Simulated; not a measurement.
InSb (zinc blende, F-43m), a = b = c = 6.4499 Å, α = β = γ = 90.00°; the cell used has 2 atoms.

Relaxed with LDA.

### Question
Which orbitals make up the states near the Fermi level in LDA in a plane-wave PAW code?

### Answer
Within 0.5 eV of the Fermi level: Sb 5p 77 %, In 5p 19 %. Projections are on Löwdin-orthogonalised atomic valence shells; empty p or d shells of many metals are not among them.

### Question
Tabulate the density of states.

### Answer
States/eV per cell of 2 atoms, in 0.25 eV bins, energy from the Fermi level.

```tsv
E (eV)	total	Sb 5p	In 5p	In 5s
-7.85	0.00	0.00	0.00	0.00
-7.60	0.00	0.00	0.00	0.00
-7.35	0.00	0.00	0.00	0.00
-7.10	0.00	0.00	0.00	0.00
-6.85	0.00	0.00	0.00	0.00
-6.60	0.00	0.00	0.00	0.00
-6.35	0.00	0.00	0.00	0.00
-6.10	0.15	0.06	0.00	0.09
-5.85	1.79	0.71	0.05	0.96
-5.60	1.97	0.79	0.18	0.88
-5.35	0.93	0.37	0.08	0.39
-5.10	0.66	0.26	0.06	0.26
-4.85	0.50	0.20	0.04	0.19
-4.60	0.40	0.16	0.04	0.15
-4.35	0.32	0.13	0.03	0.11
-4.10	0.26	0.10	0.02	0.09
-3.85	0.21	0.09	0.02	0.07
-3.60	0.18	0.07	0.01	0.06
-3.35	0.26	0.12	0.06	0.05
-3.10	1.55	0.85	0.59	0.06
-2.85	1.40	0.78	0.51	0.06
-2.60	1.43	0.81	0.51	0.06
-2.35	1.83	1.08	0.65	0.06
-2.10	1.89	1.15	0.65	0.05
-1.85	1.79	1.12	0.59	0.04
-1.60	1.68	1.08	0.53	0.03
-1.35	1.60	1.07	0.48	0.03
-1.10	1.42	0.99	0.40	0.02
-0.85	0.84	0.60	0.22	0.01
-0.60	0.53	0.39	0.12	0.01
-0.35	0.31	0.24	0.06	0.00
-0.10	0.09	0.07	0.01	0.00
0.15	0.00	0.00	0.00	0.00
0.40	0.01	0.00	0.00	0.00
0.65	0.13	0.03	0.03	0.04
0.90	0.31	0.08	0.07	0.09
1.15	0.57	0.17	0.15	0.15
1.40	1.15	0.34	0.34	0.27
1.65	1.97	0.62	0.58	0.43
1.90	2.09	0.68	0.60	0.45
2.15	1.22	0.40	0.34	0.25
2.40	1.13	0.32	0.39	0.18
2.65	0.98	0.25	0.41	0.13
2.90	0.99	0.24	0.48	0.11
3.15	0.98	0.22	0.54	0.07
3.40	1.92	0.45	1.07	0.09
3.65	2.00	0.50	1.08	0.08
3.90	1.37	0.36	0.73	0.06
4.15	1.50	0.41	0.74	0.06
4.40	2.06	0.53	0.94	0.07
4.65	1.81	0.45	0.80	0.05
```

Symmetry was held in the LDA relaxation. The measured gap is 0.26 eV (E0, Γ; static lattice; as given in arXiv:2302.06325), which this level misses. Spin–orbit coupling is left out wherever it is not named.

Potentials: the earlier of the program's two PAW sets. The files were generated under PBE; for other functionals the program regenerates the frozen cores, and for LDA and PBEsol the local potential too.
